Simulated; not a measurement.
Results of RPBE (PAW) for zinc-blende CuBr.

Run with plane-wave cutoff 520 eV, 10×10×10 k mesh, Fermi–Dirac smearing 0.01 eV, no spin polarisation, scalar-relativistic PAW data made under PBE.

Results at a series of volumes:

| V (Å³/atom) | E − E_lowest (meV/atom) | P (GPa) |
|---|---|---|
| 23.405 | 10.97 | 2.476 |
| 23.903 | 4.73 | 1.557 |
| 24.401 | 1.18 | 0.745 |
| 24.899 | 0.00 | 0.029 |
| 25.397 | 0.91 | -0.604 |
| 25.895 | 3.68 | -1.162 |
| 26.393 | 8.07 | -1.655 |

### Question
Fit the third-order Birch–Murnaghan equation and give B0 and B′.

### Answer
V0 = 24.921 Å³/atom, B0 = 33.5 GPa, B′ = 5.2 (fit to the energies at full precision).

Measured, for comparison: bulk modulus 36.6 GPa (temperature not stated, not corrected to a static lattice; as tabulated in Gopakumar et al. (2017), arXiv:1612.07068); equilibrium volume per atom 22.86 Å³/atom (low temperature, extrapolated to low temperature; as tabulated in arXiv:1206.3780). Computed (rounded) less measured: bulk modulus -8 %, equilibrium volume per atom +9.0 %.
